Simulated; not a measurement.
# C4H9+: a spread of methods and bases, part 2 of 2

Gaussian basis; the settings change from run to run.

### Step 8. MP2/cc-pVTZ-DK

Options: multiplicity 3, atoms shaken by 0.15 Å, correlated electrons set to outside_noble_gas, high accuracy.

in.yaml

```yaml
crystal:
  periodic: [false, false, false]
  atoms:
    - {symbol: C, position_ang: [-0.532438, 1.300542, -0.284309]}
    - {symbol: C, position_ang: [0.036867, -0.153405, 0.162710]}
    - {symbol: C, position_ang: [0.622680, 0.086700, 1.084952]}
    - {symbol: C, position_ang: [-0.037540, -1.275856, -0.830702]}
    - {symbol: H, position_ang: [-1.706353, 1.183377, -1.044282]}
    - {symbol: H, position_ang: [-0.724567, 1.968698, 0.431696]}
    - {symbol: H, position_ang: [0.226486, 1.726729, -1.072413]}
    - {symbol: H, position_ang: [0.412511, -0.457913, 1.527256]}
    - {symbol: H, position_ang: [1.039576, 0.791733, 1.628266]}
    - {symbol: H, position_ang: [1.778145, -0.670674, 0.943892]}
    - {symbol: H, position_ang: [0.239985, -1.992628, -0.439886]}
    - {symbol: H, position_ang: [-1.605219, -1.565991, -0.539307]}
    - {symbol: H, position_ang: [-0.222270, -0.958093, -1.752471]}
basis:
  gaussian: {orbitals: cc-pVTZ-DK}
total_charge: 1
magnetization: {spin_polarized: true, initial_magnetization: 2}
hamiltonian: {xc: {name: HF}}
correlation: {method: mp2, electrons: outside_noble_gas}
accuracy: high
output: {forces: true}
```

Command:

```bash
$ dft run in.yaml --threads 2 --pin off --events-out ev --progress --plain --max-ram 32768MiB --backend cpu
```

The log of the run:

```text
Functional definition: HF
  name "HF"
  cite "Fock, Z. Phys. 61, 126 (1930) doi:10.1007/BF01340294"
  parent pbe
  exchange = exact_x
  correlation = 0
4439 factors; integrals over basis functions are off by at most 8.6e-9 eV
mean field evaluation 1: about -4228.9379 eV, gradient 4.4e1 eV
mean field evaluation 2: about -4228.9401 eV, gradient 4.4e1 eV
mean field evaluation 4: about -4239.6638 eV, gradient 4.8e0 eV
mean field evaluation 8: about -4240.5339 eV, gradient 8.6e-1 eV
mean field evaluation 16: about -4240.6259 eV, gradient 6.8e-4 eV
mean field evaluation 32: about -4240.1524 eV, gradient 2.8e-1 eV
mean field evaluation 64: about -4240.0646 eV, gradient 2.9e0 eV
mean field -4240.62591277 eV, -155.8401278947 hartree, gradient 2.3e-8 eV, S^2 2.271131; 6 other end points of the search recorded, 0 dependent functions left out
4 core orbitals not correlated: weight in the atoms' cores, before any rotation towards them, 1.000 or more for the frozen orbitals, at most 0.000 for the correlated occupied ones
reference -4240.62591277 eV, -155.8401278947 hartree; 13, 11 occupied and 229, 231 virtual orbitals, 4439 factors
second order -17.87054121 eV of doubles, -0.00000000 eV of singles
the calculation of the forces begins
Total energy: -4258.49645397 eV, -156.4968581710 hartree
Relativity: scalar
Atom 0 at    -0.532438     1.300542    -0.284309 Å, force    -1.802365    -1.790082    -8.047951 eV/Å
Atom 1 at     0.036867    -0.153405     0.162710 Å, force   -12.535513    -2.201473   -24.048379 eV/Å
Atom 2 at     0.622680     0.086700     1.084952 Å, force    20.636332    25.241614    -3.335127 eV/Å
Atom 3 at    -0.037540    -1.275856    -0.830702 Å, force   -12.542228    12.041335     0.720734 eV/Å
Atom 4 at    -1.706353     1.183377    -1.044282 Å, force     3.675403    -0.209941     2.759790 eV/Å
Atom 5 at    -0.724567     1.968698     0.431696 Å, force    -0.624647     2.300569     3.083437 eV/Å
Atom 6 at     0.226486     1.726729    -1.072413 Å, force    -1.073681    -0.825836     1.689314 eV/Å
Atom 7 at     0.412511    -0.457913     1.527256 Å, force   -10.904831   -27.256232    25.282341 eV/Å
Atom 8 at     1.039576     0.791733     1.628266 Å, force     2.219027     4.116504     1.946616 eV/Å
Atom 9 at     1.778145    -0.670674     0.943892 Å, force     1.372584     0.335926    -0.264435 eV/Å
Atom 10 at     0.239985    -1.992628    -0.439886 Å, force     6.293731   -13.111222     5.367845 eV/Å
Atom 11 at    -1.605219    -1.565991    -0.539307 Å, force     5.007526     0.730664    -1.063680 eV/Å
Atom 12 at    -0.222270    -0.958093    -1.752471 Å, force     0.278661     0.628175    -4.090504 eV/Å
Dipole moment:     0.107360     0.111435     0.203456 e Å
```

It took 2.8 min on 2 threads, shared host; peak memory 2 GiB.

Largest force 38.743 eV/Å, ⟨S²⟩ 2.271. The spin excess of 0.27 shows a contaminated determinant.

### Step 9. wB97X/def2-SVP

in.yaml

```yaml
crystal:
  periodic: [false, false, false]
  atoms:
    - {symbol: C, position_ang: [-0.620532, 1.253011, -0.371032]}
    - {symbol: C, position_ang: [0.017508, 0.002712, -0.005653]}
    - {symbol: C, position_ang: [0.912228, -0.047469, 1.135803]}
    - {symbol: C, position_ang: [-0.260903, -1.198795, -0.773353]}
    - {symbol: H, position_ang: [-1.475703, 1.145956, -1.036221]}
    - {symbol: H, position_ang: [-0.828878, 1.887061, 0.494362]}
    - {symbol: H, position_ang: [0.169896, 1.795482, -0.928157]}
    - {symbol: H, position_ang: [0.333451, -0.574137, 1.919914]}
    - {symbol: H, position_ang: [1.194115, 0.927741, 1.528081]}
    - {symbol: H, position_ang: [1.773835, -0.696098, 0.955532]}
    - {symbol: H, position_ang: [0.404940, -2.033576, -0.568675]}
    - {symbol: H, position_ang: [-1.294216, -1.486812, -0.506519]}
    - {symbol: H, position_ang: [-0.325751, -0.975056, -1.844102]}
basis:
  gaussian: {orbitals: def2-SVP}
total_charge: 1
hamiltonian: {xc: {name: wB97X}}
output: {forces: true}
```

Same command.

The log of the run:

```text
Functional definition: wB97X
  name "wB97X"
  cite "Chai & Head-Gordon, J. Chem. Phys. 128, 084106 (2008) doi:10.1063/1.2834918"
  cite "Becke, J. Chem. Phys. 107, 8554 (1997) doi:10.1063/1.475007"
  parameter omega = 0.3/bohr
  parameter cx = 0.157706
  parameter cx1 = 0.726479
  parameter cx2 = 1.04760
  parameter cx3 = -5.70635
  parameter cx4 = 13.2794
  parameter css1 = -4.33879
  parameter css2 = 18.2308
  parameter css3 = -31.7430
  parameter css4 = 17.2901
  parameter cos1 = 2.37031
  parameter cos2 = -11.3995
  parameter cos3 = 6.58405
  parameter cos4 = -3.78132
  # The coefficients of nought are those of the uniform gas.
  exchange = spin_sum(e_x_unif_sr(omega)*poly(b97_u_x, 1 - cx, cx1, cx2, cx3, cx4)) + cx*exact_x_sr(omega)
      + exact_x_lr(omega)
  correlation = spin_sum(e_c_pw_same_spin*poly(b97_u_same, 1, css1, css2, css3, css4))
      + integral(e_c_pw_opposite_spin*poly(b97_u_opposite, 1, cos1, cos2, cos3, cos4))
1049 factors; integrals over basis functions are off by at most 1.4e-3 eV
300 factors; integrals over basis functions are off by at most 7.5e-6 eV
mean field evaluation 1: about -4277.2370 eV, gradient 4.8e1 eV
mean field evaluation 2: about -4280.8664 eV, gradient 2.8e1 eV
mean field evaluation 4: about -4282.7595 eV, gradient 9.7e-1 eV
mean field evaluation 8: about -4282.7612 eV, gradient 7.6e-3 eV
mean field -4282.76115576 eV, -157.3885695142 hartree, gradient 2.6e-5 eV, S^2 0.000000; 0 other end points of the search recorded, 0 dependent functions left out
the calculation of the forces begins
reference -4282.76112898 eV, -157.3885685301 hartree; 16, 16 occupied and 85, 85 virtual orbitals, 1049 factors
Total energy: -4282.76112898 eV, -157.3885685301 hartree
Atom 0 at    -0.620532     1.253011    -0.371032 Å, force     0.043704     0.109851    -0.033709 eV/Å
Atom 1 at     0.017508     0.002712    -0.005653 Å, force     0.007700     0.005760    -0.010492 eV/Å
Atom 2 at     0.912228    -0.047469     1.135803 Å, force     0.002904    -0.082443     0.107286 eV/Å
Atom 3 at    -0.260903    -1.198795    -0.773353 Å, force    -0.102829    -0.041770    -0.054082 eV/Å
Atom 4 at    -1.475703     1.145956    -1.036221 Å, force    -0.257562    -0.028371    -0.179898 eV/Å
Atom 5 at    -0.828878     1.887061     0.494362 Å, force    -0.073548     0.150690     0.221937 eV/Å
Atom 6 at     0.169896     1.795482    -0.928157 Å, force     0.126333     0.050569    -0.084772 eV/Å
Atom 7 at     0.333451    -0.574137     1.919914 Å, force    -0.111719    -0.067317     0.103505 eV/Å
Atom 8 at     1.194115     0.927741     1.528081 Å, force     0.095524     0.281824     0.108848 eV/Å
Atom 9 at     1.773835    -0.696098     0.955532 Å, force     0.223203    -0.141035    -0.054536 eV/Å
Atom 10 at     0.404940    -2.033576    -0.568675 Å, force     0.203798    -0.248686     0.051132 eV/Å
Atom 11 at    -1.294216    -1.486812    -0.506519 Å, force    -0.167010    -0.041273     0.071865 eV/Å
Atom 12 at    -0.325751    -0.975056    -1.844102 Å, force     0.009501     0.052202    -0.247086 eV/Å
Dipole moment:    -0.028018    -0.003271     0.007893 e Å
```

Wall time 5.5 s (2 threads, shared host).

Largest force 0.326 eV/Å.

### Step 10. B2PLYP/cc-pVTZ-DK

Set apart from the defaults: a grid of angular degree 47.

Edit in.yaml of step 9 so:

```diff
@@ -17,5 +17,5 @@
 basis:
-  gaussian: {orbitals: def2-SVP}
+  gaussian: {orbitals: cc-pVTZ-DK, final_grid: {core_spheres: 20, valence_spheres: 16, degree: 47}}
 total_charge: 1
-hamiltonian: {xc: {name: wB97X}}
+hamiltonian: {xc: {name: B2PLYP}}
 output: {forces: true}
```

Launched as before.

The log of the run:

```text
Functional definition: B2PLYP
  name "B2PLYP"
  cite "Grimme, J. Chem. Phys. 124, 034108 (2006) doi:10.1063/1.2148954"
  cite "Becke, Phys. Rev. A 38, 3098 (1988) doi:10.1103/PhysRevA.38.3098"
  cite "Lee, Yang & Parr, Phys. Rev. B 37, 785 (1988) doi:10.1103/PhysRevB.37.785"
  parameter a = 0.53
  parameter c = 0.27
  exchange = (1 - a)*b88_x + a*exact_x
  correlation = (1 - c)*lyp_c + c*(mp2_os + mp2_ss)
1365 factors; integrals over basis functions are off by at most 1.2e-3 eV
mean field evaluation 1: about -4270.8852 eV, gradient 6.3e1 eV
mean field evaluation 2: about -4270.8808 eV, gradient 6.3e1 eV
mean field evaluation 4: about -4279.9366 eV, gradient 3.6e0 eV
mean field evaluation 8: about -4279.9706 eV, gradient 1.5e-1 eV
mean field evaluation 16: about -4279.9707 eV, gradient 1.0e-5 eV
mean field -4279.97073458 eV, -157.2860234274 hartree, gradient 1.5e-6 eV, S^2 0.000000; 0 other end points of the search recorded, 0 dependent functions left out
4 core orbitals not correlated: weight in the atoms' cores, before any rotation towards them, 1.000 or more for the frozen orbitals, at most 0.000 for the correlated occupied ones
reference -4279.97089202 eV, -157.2860292135 hartree; 12, 12 occupied and 230, 230 virtual orbitals, 1365 factors
second order -21.89259343 eV of doubles, -0.00000000 eV of singles
the calculation of the forces begins
Total energy: -4285.88189225 eV, -157.5032544651 hartree
Relativity: scalar
Atom 0 at    -0.620532     1.253011    -0.371032 Å, force    -0.114154     0.287221    -0.083369 eV/Å
Atom 1 at     0.017508     0.002712    -0.005653 Å, force     0.009180     0.007304    -0.004110 eV/Å
Atom 2 at     0.912228    -0.047469     1.135803 Å, force     0.186758    -0.040695     0.264052 eV/Å
Atom 3 at    -0.260903    -1.198795    -0.773353 Å, force    -0.096845    -0.258743    -0.174511 eV/Å
Atom 4 at    -1.475703     1.145956    -1.036221 Å, force     0.088891     0.008399     0.085221 eV/Å
Atom 5 at    -0.828878     1.887061     0.494362 Å, force     0.007231    -0.080019    -0.090886 eV/Å
Atom 6 at     0.169896     1.795482    -0.928157 Å, force    -0.061880    -0.057276     0.042752 eV/Å
Atom 7 at     0.333451    -0.574137     1.919914 Å, force     0.038789     0.052912    -0.070922 eV/Å
Atom 8 at     1.194115     0.927741     1.528081 Å, force    -0.025724    -0.108580    -0.052163 eV/Å
Atom 9 at     1.773835    -0.696098     0.955532 Å, force    -0.087934     0.086338     0.008193 eV/Å
Atom 10 at     0.404940    -2.033576    -0.568675 Å, force    -0.067563     0.099369    -0.026682 eV/Å
Atom 11 at    -1.294216    -1.486812    -0.506519 Å, force     0.095635     0.025451    -0.009377 eV/Å
Atom 12 at    -0.325751    -0.975056    -1.844102 Å, force     0.027616    -0.021681     0.111802 eV/Å
Dipole moment:    -0.022768    -0.001542     0.007148 e Å
```

Wall time 33 s (2 threads, shared host); peak memory 0.83 GiB.

Largest force 0.327 eV/Å.

### Step 11. The runs in one table

| level | charge | multiplicity | geometry | functions | energy (eV) | time |
| --- | --- | --- | --- | --- | --- | --- |
| revPBE0/def2-mTZVPP | 1 | 1 | relaxed | 121 | -4287.204 | 3.7 s |
| wB97M-V/def2-TZVP | 1 | 1 | relaxed | 178 | -4285.820 | 19 s |
| r2SCAN50/6-31G | 1 | 1 | relaxed | 54 | -4282.412 | 2 s |
| PBE-QIDH/def2-TZVPD | 1 | 1 | relaxed | 229 | -4282.280 | 30 s |
| r2SCANh/cc-pVDZ | 1 | 1 | relaxed | 101 | -4284.339 | 4.5 s |
| SPW92/cc-pVTZ-DK | 1 | 1 | relaxed | 246 | -4248.892 | 3.2 s |
| MP2/cc-pVTZ-DK | 1 | 3 | shaken | 246 | -4258.496 | 2.8 min |
| wB97X/def2-SVP | 1 | 1 | relaxed | 101 | -4282.761 | 5.5 s |
| B2PLYP/cc-pVTZ-DK | 1 | 1 | relaxed | 246 | -4285.882 | 33 s |

### Step 12. Results

This closing draws on all 2 parts.

| quantity | value |
| --- | --- |
| runs | 9 |
| quickest | r2SCAN50/6-31G, 2 s |
| slowest | MP2/cc-pVTZ-DK, 2.8 min |
| spread of total energies, same state and geometry | 38.3 eV |

**Reading.** Run time spans a factor of 83, from r2SCAN50/6-31G to MP2/cc-pVTZ-DK. The jobs differ in tasks and options as well as level. The totals spread over 38 eV; they can't be compared across methods or bases. At the PBE0-D4/def2-TZVP geometry and in the same state, runs without warnings or point charges leave forces up to 0.82 eV/Å (SPW92/cc-pVTZ-DK).
